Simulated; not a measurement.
# AlH₄ (doublet): correlated methods under varied settings at distance Al1–H4 along a hydrogen transfer = 1.761 Å

What do other methods and options give for AlH₄ (doublet) at this geometry, and how long do they take?

The runs use an electronic-structure code, Gaussian basis; the settings change from run to run.

10 further runs of the same task are left out: 1 for a mislabelled method, 7 that didn't finish, 2 set aside as unsound or not needed.

### 1 The geometry

The geometry derives from fragments relaxed apart (PBE0/def2-TZVP) and kept rigid, so it is no stationary point. A hydrogen atom is moved between rigid fragments.

5 atoms, charge 0, spin multiplicity 2.

Atoms are counted from 1 here; the program's logs count them from 0.

Bond lengths: Al1–H2 1.586 Å, Al1–H3 1.586 Å, Al1–H4 1.761 Å. Angles: H2–Al1–H3 120.0°, H2–Al1–H4 120.0°, H3–Al1–H4 120.0°.

### 2 CCSDT on ROHF/STO-3G

in.yaml

```yaml
crystal:
  periodic: [false, false, false]
  atoms:
    - {symbol: Al, position_ang: [-0.091428, 0.000000, 0.000000]}
    - {symbol: H, position_ang: [-0.884352, 1.373384, 0.000000]}
    - {symbol: H, position_ang: [-0.884352, -1.373384, 0.000000]}
    - {symbol: H, position_ang: [1.669572, 0.000000, 0.000000]}
    - {symbol: H, position_ang: [2.546572, 0.000000, 0.000000]}
basis:
  gaussian: {orbitals: STO-3G, fitting: {mean_field: def2-universal-jkfit}}
magnetization: {spin_polarized: false, initial_magnetization: 1}
correlation: {method: ccsdt, electrons: outside_noble_gas}
accuracy: high
output: {forces: true}
```

Started as:

```bash
$ dft run in.yaml --threads 1 --pin off --events-out ev --progress --plain --max-ram 2393MiB
```

The log of the run:

```text
Functional definition: HF
  name "HF"
  cite "Fock, Z. Phys. 61, 126 (1930) doi:10.1007/BF01340294"
  parent pbe
  exchange = exact_x
  correlation = 0
200 factors; integrals over basis functions are off by at most 7.0e-3 eV
mean field evaluation 1: about -6561.3965 eV, gradient 1.0e1 eV
mean field evaluation 2: about -6562.2108 eV, gradient 2.3e0 eV
mean field evaluation 4: about -6562.2849 eV, gradient 4.0e-2 eV
mean field evaluation 8: about -6562.2109 eV, gradient 2.3e0 eV
mean field evaluation 16: about -6558.6906 eV, gradient 3.0e-4 eV
mean field -6562.28489148 eV, -241.1595216856 hartree, gradient 1.6e-8 eV, S^2 0.750000; 0 other end points of the search recorded, 0 dependent functions left out
5 core orbitals not correlated: weight in the atoms' cores, before any rotation towards them, 0.999 or more for the frozen orbitals, at most 0.000 for the correlated occupied ones
reference -6562.28489148 eV, -241.1595216856 hartree; 4, 3 occupied and 4, 5 virtual orbitals, 200 factors
second order -1.08670153 eV of doubles, -0.07015996 eV of singles
cycle   1  -1.55550487 eV  change   -3.9e-1 eV  update   5.7e-2
cycle   2  -1.80786214 eV  change   -2.5e-1 eV  update   2.5e-2
cycle   3  -1.81332810 eV  change   -5.5e-3 eV  update   5.2e-3
cycle   4  -1.81682241 eV  change   -3.5e-3 eV  update   1.7e-3
cycle   5  -1.81675546 eV  change    6.7e-5 eV  update   5.9e-4
cycle   6  -1.81627189 eV  change    4.8e-4 eV  update   2.5e-4
cycle   7  -1.81642526 eV  change   -1.5e-4 eV  update   8.2e-5
cycle   8  -1.81644280 eV  change   -1.8e-5 eV  update   2.7e-5
cycle   9  -1.81643137 eV  change    1.1e-5 eV  update   9.9e-6
cycle  10  -1.81643663 eV  change   -5.3e-6 eV  update   2.0e-6
cycle  11  -1.81643729 eV  change   -6.6e-7 eV  update   8.7e-7
cycle  12  -1.81643707 eV  change    2.3e-7 eV  update   3.1e-7
cycle  13  -1.81643673 eV  change    3.3e-7 eV  update   1.1e-7
cycle  14  -1.81643682 eV  change   -8.7e-8 eV  update   3.0e-8
cycle  15  -1.81643683 eV  change   -1.1e-8 eV  update   1.4e-8
cycle  16  -1.81643685 eV  change   -2.0e-8 eV  update   2.7e-8
cycle  17  -1.81643685 eV  change   -1.7e-9 eV  update   1.1e-8
cycle  18  -1.81643685 eV  change   1.4e-11 eV  update   3.2e-9
cycle  19  -1.81643685 eV  change  -6.2e-10 eV  update  9.3e-10
cycle  20  -1.81643686 eV  change  -4.9e-10 eV  update  2.8e-10
the calculation of the forces begins
Total energy: -6564.10132834 eV, -241.2262745088 hartree
Atom 0 at    -0.091428     0.000000     0.000000 Å, force    -2.122674     0.000000     0.000000 eV/Å
Atom 1 at    -0.884352     1.373384     0.000000 Å, force     0.428523    -1.197304     0.000000 eV/Å
Atom 2 at    -0.884352    -1.373384     0.000000 Å, force     0.428523     1.197304    -0.000000 eV/Å
Atom 3 at     1.669572     0.000000     0.000000 Å, force     1.879263    -0.000000    -0.000000 eV/Å
Atom 4 at     2.546572     0.000000     0.000000 Å, force    -0.613635     0.000000    -0.000000 eV/Å
Dipole moment:     0.071150    -0.000000     0.000000 e Å
```

Wall time 0.6 s (1 thread of Arm Neoverse V1, shared host).

From the report: correlation -1.8164 eV; T1 0.021; largest double amplitude 0.07.

### 3 CASCI(3,8)/6-31G*

in.yaml: that of step 2 with these lines changed.

```diff
@@ -9,6 +9,5 @@
 basis:
-  gaussian: {orbitals: STO-3G, fitting: {mean_field: def2-universal-jkfit}}
+  gaussian: {orbitals: "6-31G*"}
 magnetization: {spin_polarized: false, initial_magnetization: 1}
-correlation: {method: ccsdt, electrons: outside_noble_gas}
-accuracy: high
-output: {forces: true}
+correlation: {active_space: {window: {electrons: 3, orbitals: 8}, fixed_orbitals: true}}
+scf: {lower_state_search: light}
```

Same command.

The log of the run:

```text
Functional definition: HF
  name "HF"
  cite "Fock, Z. Phys. 61, 126 (1930) doi:10.1007/BF01340294"
  parent pbe
  exchange = exact_x
  correlation = 0
293 factors; integrals over basis functions are off by at most 6.8e-4 eV
mean field evaluation 1: about -6641.4064 eV, gradient 7.4e0 eV
mean field evaluation 2: about -6641.4184 eV, gradient 7.5e0 eV
mean field evaluation 4: about -6641.9487 eV, gradient 4.0e-1 eV
mean field evaluation 8: about -6641.9514 eV, gradient 1.6e-3 eV
mean field evaluation 16: about -6641.8245 eV, gradient 2.2e0 eV
mean field evaluation 32: about -6641.9457 eV, gradient 3.5e-1 eV
mean field -6641.95135642 eV, -244.0872102720 hartree, gradient 4.0e-6 eV, S^2 0.750000; 4 other end points of the search recorded, 0 dependent functions left out
reference -6641.95135642 eV, -244.0872102720 hartree; 9, 8 occupied and 18, 19 virtual orbitals, 293 factors
state -6642.06147856 eV, -244.0912571860 hartree
Total energy: -6642.06147856 eV, -244.0912571860 hartree
```

Run time: 0.18 s. Hardware: 1 thread of Arm Neoverse V1, shared host.

From the report: 64 determinants; active occupations 1.99, 1.00, 0.01, 0.00, 0.00, 0.00, 0.00, 0.00.

### 4 BCCD on UHF/6-31G

in.yaml: that of step 3 with these lines changed.

```diff
@@ -9,5 +9,5 @@
 basis:
-  gaussian: {orbitals: "6-31G*"}
-magnetization: {spin_polarized: false, initial_magnetization: 1}
-correlation: {active_space: {window: {electrons: 3, orbitals: 8}, fixed_orbitals: true}}
-scf: {lower_state_search: light}
+  gaussian: {orbitals: 6-31G}
+magnetization: {spin_polarized: true, initial_magnetization: 1}
+correlation: {method: bccd, electrons: all}
+output: {forces: true}
```

The command is unchanged.

The log of the run:

```text
Functional definition: HF
  name "HF"
  cite "Fock, Z. Phys. 61, 126 (1930) doi:10.1007/BF01340294"
  parent pbe
  exchange = exact_x
  correlation = 0
266 factors; integrals over basis functions are off by at most 7.0e-4 eV
mean field evaluation 1: about -6640.9248 eV, gradient 5.9e0 eV
mean field evaluation 2: about -6640.9277 eV, gradient 5.9e0 eV
mean field evaluation 4: about -6641.5003 eV, gradient 9.0e-1 eV
mean field evaluation 8: about -6641.5237 eV, gradient 7.8e-4 eV
mean field evaluation 16: about -6641.5185 eV, gradient 1.2e-1 eV
mean field evaluation 32: about -6641.3098 eV, gradient 3.4e0 eV
mean field evaluation 64: about -6641.5305 eV, gradient 9.9e-2 eV
mean field -6641.52372688 eV, -244.0714951765 hartree, gradient 3.3e-6 eV, S^2 0.772194; 4 other end points of the search recorded, 0 dependent functions left out
determinant -6641.52372688 eV, -244.0714951765 hartree, with singles and doubles -6643.47974094 eV, -244.1433773672 hartree
determinant -6640.45008984 eV, -244.0320397429 hartree, with singles and doubles -6642.70822309 eV, -244.1150246092 hartree
reference -6641.52372688 eV, -244.0714951765 hartree; 9, 8 occupied and 12, 13 virtual orbitals, 266 factors
second order -1.37110164 eV of doubles, -0.00000000 eV of singles
cycle   1  -1.95685159 eV  change   -8.4e-4 eV  update   2.6e-3
cycle   2  -1.95593932 eV  change    9.1e-4 eV  update   1.2e-3
cycle   3  -1.95601169 eV  change   -7.2e-5 eV  update   5.1e-4
cycle   4  -1.95629824 eV  change   -2.9e-4 eV  update   1.7e-4
cycle   5  -1.95634518 eV  change   -4.7e-5 eV  update   5.4e-5
cycle   6  -1.95635319 eV  change   -8.0e-6 eV  update   1.8e-5
cycle   7  -1.95635173 eV  change    1.5e-6 eV  update   5.8e-6
cycle   8  -1.95634929 eV  change    2.4e-6 eV  update   1.9e-6
cycle   9  -1.95634878 eV  change    5.1e-7 eV  update   6.7e-7
the calculation of the forces begins
Total energy: -6643.48007566 eV, -244.1433896680 hartree
Atom 0 at    -0.091428     0.000000     0.000000 Å, force    -1.143940     0.000000     0.000000 eV/Å
Atom 1 at    -0.884352     1.373384     0.000000 Å, force    -0.456194     0.570976     0.000000 eV/Å
Atom 2 at    -0.884352    -1.373384     0.000000 Å, force    -0.456194    -0.570976    -0.000000 eV/Å
Atom 3 at     1.669572     0.000000     0.000000 Å, force     1.938583     0.000000     0.000000 eV/Å
Atom 4 at     2.546572     0.000000     0.000000 Å, force     0.117745     0.000000     0.000000 eV/Å
Dipole moment:     0.063418    -0.000000    -0.000000 e Å
```

It took 1 s on 1 thread of Arm Neoverse V1, shared host.

From the report: ⟨S²⟩ of the determinant 0.772 (pure doublet: 0.75); correlation -1.9563 eV; largest double amplitude 0.05.

### 5 NEVPT2(1,2)/def2-SVP

in.yaml: that of step 4 with these lines changed.

```diff
@@ -9,5 +9,6 @@
 basis:
-  gaussian: {orbitals: 6-31G}
-magnetization: {spin_polarized: true, initial_magnetization: 1}
-correlation: {method: bccd, electrons: all}
-output: {forces: true}
+  gaussian: {orbitals: def2-SVP}
+magnetization: {spin_polarized: false, initial_magnetization: 1}
+correlation: {method: sc_nevpt2, electrons: valence, active_space: {window: {electrons: 1, orbitals: 2}}}
+accuracy: high
+scf: {lower_state_search: off}
```

The command is unchanged.

The log of the run:

```text
Functional definition: HF
  name "HF"
  cite "Fock, Z. Phys. 61, 126 (1930) doi:10.1007/BF01340294"
  parent pbe
  exchange = exact_x
  correlation = 0
these checks for a lower state are left out or cut short: stability, starts, cluster_reference, orbital_swaps, neighbouring_geometries, increment
714 factors; integrals over basis functions are off by at most 3.8e-9 eV
mean field evaluation 1: about -6639.8219 eV, gradient 8.1e0 eV
mean field evaluation 2: about -6639.8229 eV, gradient 8.1e0 eV
mean field evaluation 4: about -6640.3757 eV, gradient 4.1e-1 eV
mean field evaluation 8: about -6640.3776 eV, gradient 9.2e-4 eV
mean field -6640.37755427 eV, -244.0293741099 hartree, gradient 1.2e-8 eV, S^2 0.750000; 0 other end points of the search recorded, 0 dependent functions left out
reference -6640.37755427 eV, -244.0293741099 hartree; 9, 8 occupied and 29, 30 virtual orbitals, 714 factors
state -6640.37755427 eV, -244.0293741099 hartree
state -6640.37755427 eV, -244.0293741099 hartree; corrected -6642.92915983 eV, -244.1231438846 hartree
WARN: 1 active orbitals are nearly empty or full. The corrections depend on them more than the energy does, and are more stable in an active space without them
Total energy: -6642.92915983 eV, -244.1231438846 hartree
Checks for a lower state left out: stability, starts, cluster_reference, orbital_swaps, neighbouring_geometries, increment
```

It took 0.42 s on 1 thread of Arm Neoverse V1, shared host.

From the report: 1 determinant; active occupations 1.00, 0.00. The report marks this result as in doubt.

(Continued in part 2 of 2.)
